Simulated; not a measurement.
## How far a parabola holds: energy against volume of rock-salt AgBr

System: rock-salt AgBr. Method: PBE (PAW). Numerical settings: plane-wave cutoff 520 eV, 10×10×10 k mesh, Fermi–Dirac smearing 0.01 eV, no spin polarisation, scalar-relativistic PAW data made under PBE. The cell has no free parameter but its volume, all volumes share cutoff and mesh, and the runs aren't spin-polarised. Energies are free energies at the run's smearing, counted from the lowest row; static lattice.

| V (Å³/atom) | E (meV/atom) |
|---|---|
| 23.416 | ? |
| 23.914 | 5.24 |
| 24.413 | 1.25 |
| 24.911 | 0.00 |
| 25.409 | 1.16 |
| 25.907 | 4.44 |

Question: Using a parabola, estimate the missing E at V = 23.416 from the other rows, showing the fit.

Answer: With u = V - 24.9, the rows have u = -0.9860, -0.4870, 0.0110, 0.5090, 1.0070. Least squares gives E = 0.002 - 0.4426·u + 4.8762·u². Residuals (row less fit): 0.061, -0.124, 0.002, 0.120, -0.061; standard error 0.136 (degrees of freedom: 2). The fitted curve has its minimum at V = 24.9, where E = -0.01. Its curvature is d²E/dV² = 2 × 4.8762 meV/Å⁶, so B = V0·d²E/dV² × 0.1602 = 39.0 GPa. At the withheld row, u = -1.4840, so E = 0.002 - 0.4426 × (-1.4840) + 4.8762 × (-1.4840)² = 11.397 meV/atom. The calculation gives 12.34 meV/atom, 0.943 meV/atom above the prediction (7.6 % of the range of E in the table). The row lies outside the fitted rows, so this is an extrapolation. From the scatter of the fitted rows alone, a prediction at this place has a standard error of 0.323 meV/atom, so the miss is 2.9 times that.

The residuals are curvature that a parabola lacks, not noise. A solid that stiffens under compression and softens on expansion lies above the parabola at the compressed end and under it at the expanded end, as this row does. A third-order Birch-Murnaghan fit to the whole scan has B0 = 38.7 GPa. Only scans are tabulated whose curvature falls smoothly with volume, and where the parabola meets the shown rows within 5 % of their range and misses the end by 0.1 meV or more.

Measured, for comparison: bulk modulus 43.8 GPa (195 K, not corrected to a static lattice; as tabulated in Jochym and Parlinski (2001), arXiv:1301.6254). Computed less measured: bulk modulus -12 % (static lattice against a measurement at 195 K, where thermal motion already softens the solid somewhat).
